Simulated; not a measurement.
# CH₄ (singlet): from Hartree-Fock to the top rungs at scale of all distances = 1.000, 6-31G, part 2 of 2

Gaussian basis; 6-31G, core rule «outside noble gas», up to 1 orbitals frozen. The steps go on from the part before.

### 9 CASSCF and MRCISD+Q, 2 electrons in 2 orbitals

Contents of in.yaml:

```yaml
crystal:
  periodic: [false, false, false]
  atoms:
    - {symbol: C, position_ang: [0.000000, 0.000000, 0.000000]}
    - {symbol: H, position_ang: [0.628037, 0.630011, 0.629222]}
    - {symbol: H, position_ang: [-0.631581, -0.626732, 0.628949]}
    - {symbol: H, position_ang: [-0.626594, 0.628165, -0.632497]}
    - {symbol: H, position_ang: [0.630138, -0.631444, -0.625675]}
basis:
  gaussian: {orbitals: 6-31G}
correlation: {method: fic_mrcisd_q, electrons: outside_noble_gas, active_space: {window: {electrons: 2, orbitals: 2}}}
```

On the command line:

```sh
dft run in.yaml --threads 1 --pin off --events-out ev --progress --plain --max-ram 2393MiB
```

Log:

```text
Functional definition: HF
  name "HF"
  cite "Fock, Z. Phys. 61, 126 (1930) doi:10.1007/BF01340294"
  parent pbe
  exchange = exact_x
  correlation = 0
255 factors; integrals over basis functions are off by at most 2.2e-4 eV
mean field evaluation 1: about -1092.7205 eV, gradient 1.6e1 eV
mean field evaluation 2: about -1092.7151 eV, gradient 1.6e1 eV
mean field evaluation 4: about -1093.3609 eV, gradient 1.1e0 eV
mean field evaluation 8: about -1093.3644 eV, gradient 2.8e-6 eV
mean field -1093.36436618 eV, -40.1803993483 hartree, gradient 4.1e-6 eV, S^2 0.000000; 0 other end points of the search recorded, 0 dependent functions left out
reference -1093.36436618 eV, -40.1803993483 hartree; 5, 5 occupied and 12, 12 virtual orbitals, 255 factors
state -1093.79433286 eV, -40.1962003322 hartree
contracted CI cycle   1: correlation 0.00000000 eV, 0.0000000000 hartree, residual 1.34e1 eV
contracted CI cycle   2: correlation -2.57716689 eV, -0.0947091364 hartree, residual 2.57e0 eV
contracted CI cycle   3: correlation -2.68305951 eV, -0.0986006185 hartree, residual 6.35e-1 eV
contracted CI cycle   4: correlation -2.69017518 eV, -0.0988621144 hartree, residual 1.41e-1 eV
contracted CI cycle   5: correlation -2.69052569 eV, -0.0988749952 hartree, residual 3.45e-2 eV
contracted CI cycle   6: correlation -2.69054634 eV, -0.0988757544 hartree, residual 1.11e-2 eV
contracted CI cycle   7: correlation -2.69054820 eV, -0.0988758226 hartree, residual 2.70e-3 eV
contracted CI cycle   8: correlation -2.69054832 eV, -0.0988758270 hartree, residual 5.75e-4 eV
state -1093.79433286 eV, -40.1962003322 hartree; corrected -1096.60567424 eV, -40.2995152222 hartree
Total energy: -1096.60567424 eV, -40.2995152222 hartree
```

Run time: 0.21 s. Hardware: 1 thread of Arm Neoverse V2, shared host.

From the report: 4 determinants; active occupations 1.98, 0.02.

### 10 CASSCF and NEVPT2, 2 electrons in 2 orbitals

in.yaml: that of step 9 with these lines changed.

```diff
@@ -10,2 +10,2 @@
   gaussian: {orbitals: 6-31G}
-correlation: {method: fic_mrcisd_q, electrons: outside_noble_gas, active_space: {window: {electrons: 2, orbitals: 2}}}
+correlation: {method: sc_nevpt2, electrons: outside_noble_gas, active_space: {window: {electrons: 2, orbitals: 2}}}
```

Launched as before.

Log:

```text
Functional definition: HF
  name "HF"
  cite "Fock, Z. Phys. 61, 126 (1930) doi:10.1007/BF01340294"
  parent pbe
  exchange = exact_x
  correlation = 0
255 factors; integrals over basis functions are off by at most 2.2e-4 eV
mean field evaluation 1: about -1092.7205 eV, gradient 1.6e1 eV
mean field evaluation 2: about -1092.7151 eV, gradient 1.6e1 eV
mean field evaluation 4: about -1093.3609 eV, gradient 1.1e0 eV
mean field evaluation 8: about -1093.3644 eV, gradient 2.8e-6 eV
mean field -1093.36436618 eV, -40.1803993483 hartree, gradient 4.1e-6 eV, S^2 0.000000; 0 other end points of the search recorded, 0 dependent functions left out
reference -1093.36436618 eV, -40.1803993483 hartree; 5, 5 occupied and 12, 12 virtual orbitals, 255 factors
state -1093.79433286 eV, -40.1962003322 hartree
state -1093.79433286 eV, -40.1962003322 hartree; corrected -1096.11582695 eV, -40.2815136666 hartree
Total energy: -1096.11582695 eV, -40.2815136666 hartree
```

Wall time 0.12 s (1 thread of Arm Neoverse V2, shared host).

From the report: 4 determinants; active occupations 1.98, 0.02.

### 11 CASSCF and MRCISD+Q, 8 electrons in 8 orbitals

in.yaml: that of step 10 with these lines changed.

```diff
@@ -10,2 +10,2 @@
   gaussian: {orbitals: 6-31G}
-correlation: {method: sc_nevpt2, electrons: outside_noble_gas, active_space: {window: {electrons: 2, orbitals: 2}}}
+correlation: {method: fic_mrcisd_q, electrons: outside_noble_gas, active_space: {window: {electrons: 8, orbitals: 8}, shells: [{species: C, l: s, shell: 2}, {species: C, l: p, shell: 2}, {species: H, l: s, shell: 1}]}}
```

Same command.

Log:

```text
Functional definition: HF
  name "HF"
  cite "Fock, Z. Phys. 61, 126 (1930) doi:10.1007/BF01340294"
  parent pbe
  exchange = exact_x
  correlation = 0
398 factors; integrals over basis functions are off by at most 3.0e-8 eV
mean field evaluation 1: about -1092.7205 eV, gradient 1.6e1 eV
mean field evaluation 2: about -1092.7151 eV, gradient 1.6e1 eV
mean field evaluation 4: about -1093.3609 eV, gradient 1.1e0 eV
mean field evaluation 8: about -1093.3644 eV, gradient 2.8e-6 eV
mean field -1093.36440287 eV, -40.1804006966 hartree, gradient 4.2e-6 eV, S^2 0.000000; 0 other end points of the search recorded, 0 dependent functions left out
reference -1093.36440287 eV, -40.1804006966 hartree; 5, 5 occupied and 12, 12 virtual orbitals, 398 factors
state -1095.61682507 eV, -40.2631756856 hartree
contracted CI cycle   1: correlation 0.00000000 eV, 0.0000000000 hartree, residual 7.88e0 eV
contracted CI cycle   2: correlation -0.94083054 eV, -0.0345748846 hartree, residual 1.75e0 eV
contracted CI cycle   3: correlation -0.98720485 eV, -0.0362791092 hartree, residual 3.03e-1 eV
contracted CI cycle   4: correlation -0.98852053 eV, -0.0363274594 hartree, residual 6.69e-2 eV
contracted CI cycle   5: correlation -0.98858245 eV, -0.0363297350 hartree, residual 1.39e-2 eV
contracted CI cycle   6: correlation -0.98858483 eV, -0.0363298223 hartree, residual 3.10e-3 eV
contracted CI cycle   7: correlation -0.98858496 eV, -0.0363298270 hartree, residual 6.06e-4 eV
state -1095.61682507 eV, -40.2631756856 hartree; corrected -1096.62207714 eV, -40.3001180176 hartree
Total energy: -1096.62207714 eV, -40.3001180176 hartree
Checks for a lower state left out: starts, orbital_swaps
```

Run time: 2.6 s. Hardware: 1 thread of Arm Neoverse V2, shared host.

From the report: 1,284 determinants; active occupations 1.98, 1.98, 1.98, 1.98, 0.02, 0.02, 0.02, 0.02.

### 12 CASSCF and NEVPT2, 8 electrons in 8 orbitals

in.yaml: that of step 11 with these lines changed.

```diff
@@ -10,2 +10,2 @@
   gaussian: {orbitals: 6-31G}
-correlation: {method: fic_mrcisd_q, electrons: outside_noble_gas, active_space: {window: {electrons: 8, orbitals: 8}, shells: [{species: C, l: s, shell: 2}, {species: C, l: p, shell: 2}, {species: H, l: s, shell: 1}]}}
+correlation: {method: sc_nevpt2, electrons: outside_noble_gas, active_space: {window: {electrons: 8, orbitals: 8}, shells: [{species: C, l: s, shell: 2}, {species: C, l: p, shell: 2}, {species: H, l: s, shell: 1}]}}
```

Launched as before.

Log:

```text
Functional definition: HF
  name "HF"
  cite "Fock, Z. Phys. 61, 126 (1930) doi:10.1007/BF01340294"
  parent pbe
  exchange = exact_x
  correlation = 0
398 factors; integrals over basis functions are off by at most 3.0e-8 eV
mean field evaluation 1: about -1092.7205 eV, gradient 1.6e1 eV
mean field evaluation 2: about -1092.7151 eV, gradient 1.6e1 eV
mean field evaluation 4: about -1093.3609 eV, gradient 1.1e0 eV
mean field evaluation 8: about -1093.3644 eV, gradient 2.8e-6 eV
mean field -1093.36440287 eV, -40.1804006966 hartree, gradient 4.2e-6 eV, S^2 0.000000; 0 other end points of the search recorded, 0 dependent functions left out
reference -1093.36440287 eV, -40.1804006966 hartree; 5, 5 occupied and 12, 12 virtual orbitals, 398 factors
state -1095.61682507 eV, -40.2631756856 hartree
state -1095.61682507 eV, -40.2631756856 hartree; corrected -1096.38348378 eV, -40.2913498737 hartree
Total energy: -1096.38348378 eV, -40.2913498737 hartree
Checks for a lower state left out: starts, orbital_swaps
```

Run time: 2 s. Hardware: 1 thread of Arm Neoverse V2, shared host.

From the report: 1,284 determinants; active occupations 1.98, 1.98, 1.98, 1.98, 0.02, 0.02, 0.02, 0.02.

### 13 Full CI

in.yaml: that of step 12 with these lines changed.

```diff
@@ -10,2 +10,2 @@
   gaussian: {orbitals: 6-31G}
-correlation: {method: sc_nevpt2, electrons: outside_noble_gas, active_space: {window: {electrons: 8, orbitals: 8}, shells: [{species: C, l: s, shell: 2}, {species: C, l: p, shell: 2}, {species: H, l: s, shell: 1}]}}
+correlation: {method: fci, electrons: outside_noble_gas}
```

Launched as before.

Log:

```text
Functional definition: HF
  name "HF"
  cite "Fock, Z. Phys. 61, 126 (1930) doi:10.1007/BF01340294"
  parent pbe
  exchange = exact_x
  correlation = 0
398 factors; integrals over basis functions are off by at most 3.0e-8 eV
mean field evaluation 1: about -1092.7205 eV, gradient 1.6e1 eV
mean field evaluation 2: about -1092.7151 eV, gradient 1.6e1 eV
mean field evaluation 4: about -1093.3609 eV, gradient 1.1e0 eV
mean field evaluation 8: about -1093.3644 eV, gradient 2.8e-6 eV
mean field -1093.36440287 eV, -40.1804006966 hartree, gradient 4.2e-6 eV, S^2 0.000000; 0 other end points of the search recorded, 0 dependent functions left out
1 core orbitals not correlated: weight in the atoms' cores, before any rotation towards them, 1.000 or more for the frozen orbitals, at most 0.000 for the correlated occupied ones
reference -1093.36440287 eV, -40.1804006966 hartree; 4, 4 occupied and 12, 12 virtual orbitals, 398 factors
state -1096.62053710 eV, -40.3000614223 hartree
Total energy: -1096.62053710 eV, -40.3000614223 hartree
```

It took 2.7 s on 1 thread of Arm Neoverse V2, shared host.

From the report: 828,944 determinants, symmetry A1.

### 14 How many determinants matter

Natural occupations of the FCI state about the gap (report; correlated orbitals 1 to 10): 1.981, 1.968, 1.968, 1.968, 0.023, 0.023, 0.023, 0.020, 0.006, 0.006. The count of effectively unpaired electrons, Σ n²(2 − n)², is 0.02; a single determinant of this spin has 0.

### 15 All levels against the top one

The yardstick is full CI for this spin, exact in this basis with these frozen cores. Rows without a time are mean-field rows or come out of runs for another level: lower rungs of the coupled-cluster runs, CASSCF and MRCISD of the multireference runs, or the Hartree-Fock search. The times of RCCSD(T) include forces.

Differences are taken before rounding.

| method | energy from the lowest RHF (meV) | from FCI (meV) | time |
| --- | --- | --- | --- |
| RHF | 0.0 | +3256.2 |  |
| RMP2 | -2684.1 | +572.1 |  |
| CISD | -3080.3 | +175.8 | 0.18 s |
| RCCSD | -3204.4 | +51.8 |  |
| RCCSD(T) | -3247.9 | +8.2 | 0.18 s |
| BCCD(T) | -3248.0 | +8.2 | 0.15 s |
| RCCSDT | -3253.8 | +2.4 |  |
| CISDTQ | -3250.9 | +5.3 | 0.81 s |
| RCCSDT(Q) | -3256.1 | +0.1 | 0.36 s |
| RCCSDTQ | -3255.9 | +0.3 | 1.7 s |
| CASSCF pair | -430.0 | +2826.2 |  |
| NEVPT2 pair | -2751.5 | +504.7 | 0.12 s |
| MRCISD pair | -3120.5 | +135.7 |  |
| MRCISD+Q pair | -3241.3 | +14.9 | 0.21 s |
| CASSCF valence | -2252.5 | +1003.7 |  |
| NEVPT2 valence | -3019.1 | +237.1 | 2 s |
| MRCISD valence | -3241.0 | +15.1 |  |
| MRCISD+Q valence | -3257.7 | -1.5 | 2.6 s |
| FCI | -3256.2 | 0 | 2.7 s |

Among the levels timed on like hardware and quicker than the yardstick, those that no quicker one beats, quickest first: NEVPT2 pair (0.12 s, +504.7 meV); BCCD(T) (0.15 s, +8.2 meV); RCCSDT(Q) (0.36 s, +0.1 meV). Runs this short are mostly start-up, so their order is noise.

### 16 Outcome

What follows sums up all 2 parts.

| quantity | value |
| --- | --- |
| FCI from the RHF energy | -3.2562 eV |
| RMP2 from FCI | +572.1 meV |
| RCCSD from FCI | +51.8 meV |
| RCCSD(T) from FCI | +8.2 meV |
| RCCSDT(Q) from FCI | +0.1 meV |
| NEVPT2 pair from FCI | +504.7 meV |
| MRCISD+Q pair from FCI | +14.9 meV |
| NEVPT2 valence from FCI | +237.1 meV |
| levels within 1 kcal/mol (43 meV) | RCCSD(T), BCCD(T), RCCSDT, CISDTQ, RCCSDT(Q), RCCSDTQ, MRCISD+Q pair, MRCISD valence, MRCISD+Q valence |
| T1 diagnostic | 0.004 |
| effectively unpaired electrons | 0.02 |

RCCSD(T) lands +8.2 meV from the yardstick (0.3 % of the correlation energy). One determinant dominates. Of the multireference levels listed MRCISD+Q valence comes nearest in total energy (-1.5 meV), which doesn't show that its space is the better one. These misses are within one basis, not against nature.
